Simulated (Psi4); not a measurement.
**SiH3Cl (chlorosilane) at B3LYP5/cc-pwCVTZ**

What is the vertical ionisation energy of SiH3Cl (chlorosilane) at B3LYP5/cc-pwCVTZ? The job is set up through a Python script.

The calculation is run with Psi4 1.11.

1 further run of the same task is left out (set aside as unsound or not needed).

**Measured values to compare with.**

NIST CCCBDB quotes, for the gas: dipole moment 1.31 D.

The results are compared with them further down.

### Step 1. The molecule

The species is SiH3Cl (5 atoms), meant as a singlet with charge 0. As SMILES, `[SiH3]Cl`. The shape is that of a PBE0-D4/def2-TZVP optimisation.

Bond lengths: Si1–Cl2 2.054 Å, Si1–H3 1.481 Å, Si1–H4 1.481 Å, Si1–H5 1.481 Å. Angles: Cl2–Si1–H3 108.5°, Cl2–Si1–H4 108.5°, Cl2–Si1–H5 108.5°, H3–Si1–H4 110.4°, H3–Si1–H5 110.4°, H4–Si1–H5 110.4°.

### Step 2. A single-point energy at B3LYP5/cc-pwCVTZ

Input file calc.py:

```python
import psi4

psi4.set_memory('1600 MB')
psi4.set_num_threads(1)
psi4.set_output_file('run.log', False)

molecule = psi4.geometry("""
Si    -0.112000     0.018600    -0.030900
Cl     1.838300    -0.513500     0.329900
H     -0.950900    -0.488300     1.079100
H     -0.534700    -0.585700    -1.314900
H     -0.190800     1.495400    -0.104700
""")

psi4.set_options({
    'scf_type': 'pk',
})

e_tot = psi4.energy('b3lyp5/cc-pwCVTZ')
print(f'total energy {e_tot:.8f} hartree = {e_tot * 27.211386:.5f} eV')
```

On the command line:

```console
$ python calc.py
```

run.log:

```text
[...]
  Running in c1 symmetry.
[...]
  Nuclear repulsion =   86.337218216617615
[...]
  Multiplicity = 1
[...]
  Nalpha       = 17
  Nbeta        = 17
[...]
    Number of basis functions: 160
[...]
   @RKS iter   1:  -751.43548018361719   -2.36291e-01   2.79130e-03 ADIIS/DIIS
[...]
   @RKS iter   7:  -751.48688770954050   -6.65899e-08   3.84669e-07 DIIS
[...]
    Orbital Energies [Eh]
    ---------------------
    Doubly Occupied:
       1A   -101.513913     2A    -66.140497     3A     -9.450867
       4A     -7.209387     5A     -7.204530     6A     -7.204529
       7A     -5.308463     8A     -3.668141     9A     -3.664999
      10A     -3.664998    11A     -0.828862    12A     -0.549611
      13A     -0.394061    14A     -0.385009    15A     -0.385001
      16A     -0.319100    17A     -0.319095
[...]
  @RKS Final Energy:  -751.48688770954050
   => Energetics <=
    Nuclear Repulsion Energy =             86.3372182166176145
    One-Electron Energy =               -1210.4991864268265545
    Two-Electron Energy =                 413.0973140151591565
    DFT Exchange-Correlation Energy =     -40.4222335144908484
    Empirical Dispersion Energy =           0.0000000000000000
    VV10 Nonlocal Energy =                  0.0000000000000000
    Total Energy =                       -751.4868877095406106
[...]
 Multipole Moments:
 ------------------------------------------------------------------------------------
     Multipole            Electronic (a.u.)      Nuclear  (a.u.)        Total (a.u.)
 ------------------------------------------------------------------------------------
 L = 1.  Multiply by 2.5417464519 to convert [e a0] to [Debye]
 Dipole X            :          4.5255462           -4.9863142           -0.4607680
 Dipole Y            :         -1.2345708            1.3603234            0.1257525
 Dipole Z            :          0.8369802           -0.9222995           -0.0853192
 Magnitude           :                                                    0.4851806
[...]
```

Standard output:

```text
total energy -751.48688771 hartree = -20448.99978 eV
```

Run time: 29 s. Hardware: 1 thread of Intel Xeon Platinum 8488C (Sapphire Rapids), shared host; peak memory 1.5 GiB.

### Step 3. The doublet cation

Input file job.py:

```python
import psi4

psi4.set_memory('1600 MB')
psi4.set_num_threads(1)
psi4.set_output_file('clh3si.out', False)

mol = psi4.geometry("""
1 2
Si    -0.112000     0.018600    -0.030900
Cl     1.838300    -0.513500     0.329900
H     -0.950900    -0.488300     1.079100
H     -0.534700    -0.585700    -1.314900
H     -0.190800     1.495400    -0.104700
units angstrom
""")

options = {'reference': 'uks', 'scf_type': 'pk'}
psi4.set_options(options)

e_tot = psi4.energy('b3lyp5/cc-pwCVTZ', molecule=mol)
print(f'total energy {e_tot:.8f} hartree = {e_tot * 27.211386:.5f} eV')
```

On the command line:

```console
$ python job.py
```

clh3si.out:

```text
[...]
  Running in c1 symmetry.
[...]
  Nuclear repulsion =   86.337218216617615
[...]
  Multiplicity = 2
[...]
  Nalpha       = 17
  Nbeta        = 16
[...]
    Number of basis functions: 160
[...]
   @UKS iter   1:  -751.01811474369754    1.81074e-01   2.43281e-03 ADIIS/DIIS
[...]
   @UKS iter  10:  -751.07020230515832   -1.23318e-07   8.40134e-07 DIIS
[...]
   @S^2 Observed:                7.572057047E-01
[...]
    Orbital Energies [Eh]
    ---------------------
    Alpha Occupied:
       1A   -101.840832     2A    -66.394344     3A     -9.773257
       4A     -7.538372     5A     -7.528437     6A     -7.523251
       7A     -5.563385     8A     -3.923242     9A     -3.921310
      10A     -3.918149    11A     -1.135030    12A     -0.811343
      13A     -0.678168    14A     -0.666247    15A     -0.641321
      16A     -0.614074    17A     -0.580399
    Alpha Virtual:
      18A     -0.240163    19A     -0.192535    20A     -0.186616
      21A     -0.172141    22A     -0.074004    23A     -0.066604
      24A     -0.051620    25A     -0.027685    26A     -0.015382
[...]
  @UKS Final Energy:  -751.07020230515832
   => Energetics <=
    Nuclear Repulsion Energy =             86.3372182166176145
    One-Electron Energy =               -1200.9616812508015755
    Two-Electron Energy =                 403.7054531558807184
    DFT Exchange-Correlation Energy =     -40.1511924268549620
    Empirical Dispersion Energy =           0.0000000000000000
    VV10 Nonlocal Energy =                  0.0000000000000000
    Total Energy =                       -751.0702023051582046
[...]
 Multipole Moments:
 ------------------------------------------------------------------------------------
     Multipole            Electronic (a.u.)      Nuclear  (a.u.)        Total (a.u.)
 ------------------------------------------------------------------------------------
 L = 1.  Multiply by 2.5417464519 to convert [e a0] to [Debye]
 Dipole X            :          4.0537886           -4.9863142           -0.9325255
 Dipole Y            :         -1.1891927            1.3603234            0.1711307
 Dipole Z            :          0.9433685           -0.9222995            0.0210690
 Magnitude           :                                                    0.9483320
[...]
```

On the terminal:

```text
total energy -751.07020231 hartree = -20437.66119 eV
```

It took 39 s on 1 thread of Intel Xeon Platinum 8488C (Sapphire Rapids), shared host; peak memory 1.5 GiB.

### Step 4. What came out

Level: B3LYP5/cc-pwCVTZ.

| quantity | value |
| --- | --- |
| singlet SiH3Cl: total energy | -751.48689 Eh |
| singlet SiH3Cl: dipole moment | 1.23 D |
| singlet SiH3Cl: HOMO energy | -8.68 eV |
| singlet SiH3Cl: LUMO energy | -0.20 eV |
| singlet SiH3Cl: HOMO–LUMO gap | 8.48 eV |
| doublet cation: total energy | -751.07020 Eh |
| doublet cation: HOMO energy (highest over α and β) | -15.46 eV |
| doublet cation: LUMO energy (lowest over α and β) | -13.97 eV |
| doublet cation: ⟨S²⟩ | 0.757 |
| vertical ionisation energy (to the doublet cation) | 11.339 eV |

**Reading.** Removing an electron at fixed nuclei costs 11.34 eV (261 kcal/mol). −ε(HOMO) before ionisation, 8.68 eV, is 2.66 eV below this ionisation energy. At B3LYP5/cc-pwCVTZ: Experiment gives 1.31 D for the dipole moment (NIST CCCBDB), so the computed value is 0.08 D (6 %) too low.
